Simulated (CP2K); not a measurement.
**C2H6S (dimethyl sulfide): RM1**

Aim: the vertical electron affinity of C2H6S (dimethyl sulfide) at RM1, from 2 runs. 

The calculation is run with CP2K 2026.2.

1 further run of the same task is left out (it didn't finish).

**Measured values to compare with.**

From NIST CCCBDB, for the gas: dipole moment 1.5 D.

The results are compared with them further down.

### Step 1. The system as given

C2H6S has 9 atoms, charge 0, and is taken as a singlet. As SMILES, `CSC`. The coordinates come from a PBE0-D4/def2-TZVP relaxation.

Bond lengths: C1–S2 1.795 Å, S2–C3 1.795 Å, C1–H4 1.092 Å, C1–H5 1.090 Å, C1–H6 1.092 Å, C3–H7 1.092 Å, C3–H8 1.090 Å, C3–H9 1.092 Å. Some angles: C1–S2–C3 99.4°, S2–C1–H4 111.2°, S2–C1–H5 107.2°, S2–C1–H6 111.2°, S2–C3–H7 111.2°, S2–C3–H8 107.2°, S2–C3–H9 111.2°, H4–C1–H5 108.7°, H4–C1–H6 109.7°, H5–C1–H6 108.7°.

### Step 2. The energy at RM1

Input file job.inp:

```
&GLOBAL
 PROJECT job
 RUN_TYPE ENERGY
 PRINT_LEVEL MEDIUM
&END GLOBAL

&FORCE_EVAL
 METHOD Quickstep
 &DFT
  CHARGE 0
  MULTIPLICITY 1
  &QS
   METHOD RM1
   EPS_DEFAULT 1.0E-10
   &SE
    &COULOMB
     CUTOFF [angstrom] 50
     RC_RANGE [angstrom] 0
    &END COULOMB
    &EXCHANGE
     CUTOFF [angstrom] 50
     RC_RANGE [angstrom] 0
    &END EXCHANGE
   &END SE
  &END QS
  &POISSON
   PERIODIC NONE
   POISSON_SOLVER ANALYTIC
  &END POISSON
  &SCF
   SCF_GUESS ATOMIC
   EPS_SCF 1.0E-07
   MAX_SCF 80
   ADDED_MOS 4
   &DIAGONALIZATION
    ALGORITHM STANDARD
   &END DIAGONALIZATION
   &MIXING
    METHOD DIRECT_P_MIXING
    ALPHA 0.4
   &END MIXING
  &END SCF
  &PRINT
   &MOMENTS
    PERIODIC F
    REFERENCE COM
    MAX_MOMENT 1
   &END MOMENTS
   &MO ON
    ENERGIES T
    OCCUPATION_NUMBERS T
    NDIGITS 6
    &EACH
     QS_SCF 0
    &END EACH
    ADD_LAST NUMERIC
   &END MO
   &HIRSHFELD OFF
   &END HIRSHFELD
  &END PRINT
 &END DFT
 &SUBSYS
  &CELL
   ABC [angstrom] 14.7 15.5 15.2
   PERIODIC NONE
  &END CELL
  &COORD
   UNIT bohr
   C     -0.8974309     1.9783543    -1.3842244
   S      1.5618586    -0.3503552    -1.5798110
   C      0.9875709    -2.0095348     1.3229973
   H     -2.7614568     1.0945294    -1.3354695
   H     -0.7647722     3.1482837    -3.0753403
   H     -0.6564909     3.1824878     0.2741993
   H     -0.8962971    -2.8512188     1.3426504
   H      2.3863462    -3.5173472     1.4501758
   H      1.2081019    -0.7630714     2.9526971
  &END COORD
  &TOPOLOGY
   &CENTER_COORDINATES
   &END CENTER_COORDINATES
  &END TOPOLOGY
 &END SUBSYS
&END FORCE_EVAL
```

Command:

```console
$ OMP_NUM_THREADS=1 cp2k.psmp -i job.inp > job.out 2>&1
```

Output:

```text
CP2K| version string:                                       CP2K version 2026.2
[...]
 GLOBAL| Method name                                                        CP2K
[...]
 GLOBAL| Run type                                                         ENERGY
[...]
                             - Atoms:                                          9
[...]
                             - Spherical basis functions:                     18
[...]
 Number of electrons:                                                         20
[...]
     1 P_Mix/Diag. 0.40E+00    0.0     0.77596573       -14.4691025686 -1.45E+01
[...]
    17 DIIS/Diag.  0.74E-07    0.0     0.00000008       -19.2859327899 -2.34E-13
  *** SCF run converged in    17 steps ***
  Core-core repulsion energy [eV]:                           1039.41059556106597
  Core Hamiltonian energy [eV]:                              -807.02964505502473
  Two-electron integral energy [eV]:                        -1514.35574136920786
  Electronic energy [eV]:                                   -1564.20751573962866
  Total energy [eV]:                                         -524.79692017856280
  Atomic reference energy [eV]:                               524.14138576147468
  Heat of formation [kcal/mol]:                               -15.11698397843064
[...]
 SE_DIPOLE| Moment [Debye]          1.12271704      -0.24778740      -1.14672537
 SE_DIPOLE| Derivative [a.u.]       0.00000000       0.00000000       0.00000000
 ENERGY| Total FORCE_EVAL ( QS ) energy [hartree]            -19.285932789931170
[...]
```

It took 0.45 s on 1 thread of Arm Neoverse N1, shared host; peak memory 0.13 GiB.

### Step 3. The doublet anion at the same level

Input file molecule.inp:

```
&FORCE_EVAL
  METHOD QUICKSTEP
  &DFT
    CHARGE -1
    MULTIPLICITY 2
    UNRESTRICTED_KOHN_SHAM T
    # Quickstep
    &QS
      METHOD RM1
      EPS_DEFAULT 1.0E-10
      &SE
        &COULOMB
          CUTOFF [angstrom] 50
          RC_RANGE [angstrom] 0
        &END COULOMB
        &EXCHANGE
          CUTOFF [angstrom] 50
          RC_RANGE [angstrom] 0
        &END EXCHANGE
      &END SE
    &END QS
    &POISSON
      PERIODIC NONE
      POISSON_SOLVER ANALYTIC
    &END POISSON
    &SCF
      SCF_GUESS ATOMIC
      EPS_SCF 1.0E-07
      MAX_SCF 150
      &DIAGONALIZATION
        ALGORITHM STANDARD
      &END DIAGONALIZATION
      &MIXING
        METHOD DIRECT_P_MIXING
        ALPHA 0.4
      &END MIXING
    &END SCF
    # extra output
    &PRINT
      &MOMENTS
        PERIODIC F
        REFERENCE COM
        MAX_MOMENT 1
      &END MOMENTS
      &MO ON
        ENERGIES T
        OCCUPATION_NUMBERS T
        NDIGITS 6
        &EACH
          QS_SCF 0
        &END EACH
        ADD_LAST NUMERIC
      &END MO
      &HIRSHFELD OFF
      &END HIRSHFELD
    &END PRINT
  &END DFT
  &SUBSYS
    &CELL
      ABC [angstrom] 14.7 15.5 15.2
      PERIODIC NONE
    &END CELL
    &COORD
      UNIT bohr
      C     -0.8974309     1.9783543    -1.3842244
      S      1.5618586    -0.3503552    -1.5798110
      C      0.9875709    -2.0095348     1.3229973
      H     -2.7614568     1.0945294    -1.3354695
      H     -0.7647722     3.1482837    -3.0753403
      H     -0.6564909     3.1824878     0.2741993
      H     -0.8962971    -2.8512188     1.3426504
      H      2.3863462    -3.5173472     1.4501758
      H      1.2081019    -0.7630714     2.9526971
    &END COORD
    &TOPOLOGY
      &CENTER_COORDINATES
      &END CENTER_COORDINATES
    &END TOPOLOGY
  &END SUBSYS
&END FORCE_EVAL
&GLOBAL
  PROJECT molecule
  RUN_TYPE ENERGY
  PRINT_LEVEL MEDIUM
&END GLOBAL
```

Command:

```console
$ OMP_NUM_THREADS=1 cp2k.psmp -i molecule.inp -o molecule.out
```

Output:

```text
CP2K| version string:                                       CP2K version 2026.2
[...]
 GLOBAL| Method name                                                        CP2K
[...]
 GLOBAL| Run type                                                         ENERGY
[...]
                             - Atoms:                                          9
[...]
                             - Spherical basis functions:                     18
[...]
 Number of electrons:                                                         11
[...]
     1 P_Mix/Diag. 0.40E+00    0.0     0.38816363       -14.6235321232 -1.46E+01
[...]
    76 DIIS/Diag.  0.60E-07    0.0     0.00000010       -19.2534478755 -1.07E-13
  *** SCF run converged in    76 steps ***
  Core-core repulsion energy [eV]:                           1039.41059556106597
  Core Hamiltonian energy [eV]:                              -831.20274808163435
  Two-electron integral energy [eV]:                        -1464.24161636388681
  Electronic energy [eV]:                                   -1563.32355626357776
  Total energy [eV]:                                         -523.91296070251190
  Atomic reference energy [eV]:                               524.14138576147468
  Heat of formation [kcal/mol]:                                 5.26760741556859
[...]
 SE_DIPOLE| Moment [Debye]          0.86694629      -0.19100278      -0.88576844
 SE_DIPOLE| Derivative [a.u.]       0.00000000       0.00000000       0.00000000
 ENERGY| Total FORCE_EVAL ( QS ) energy [hartree]            -19.253447875503053
[...]
```

Run time: 0.65 s. Hardware: 1 thread of Arm Neoverse N1, shared host; peak memory 0.13 GiB.

### Step 4. Results

At RM1:

```
                                         quantity           value
                      singlet C2H6S: total energy    -19.28593 Eh
                     singlet C2H6S: dipole moment          1.62 D
                       singlet C2H6S: HOMO energy        -8.88 eV
                       singlet C2H6S: LUMO energy         1.30 eV
                     singlet C2H6S: HOMO–LUMO gap        10.18 eV
                 singlet C2H6S: heat of formation  -15.1 kcal/mol
                      doublet anion: total energy    -19.25345 Eh
doublet anion: HOMO energy (highest over α and β)         0.49 eV
                 doublet anion: heat of formation    5.3 kcal/mol
vertical electron affinity (to the doublet anion)       -0.884 eV
```

What this shows: The anion lies 0.88 eV (85.3 kJ/mol) above the neutral: the electron isn't bound at this level. The measured dipole moment is 1.50 D (NIST CCCBDB); the computed value is 0.12 D (8 %) too high. 
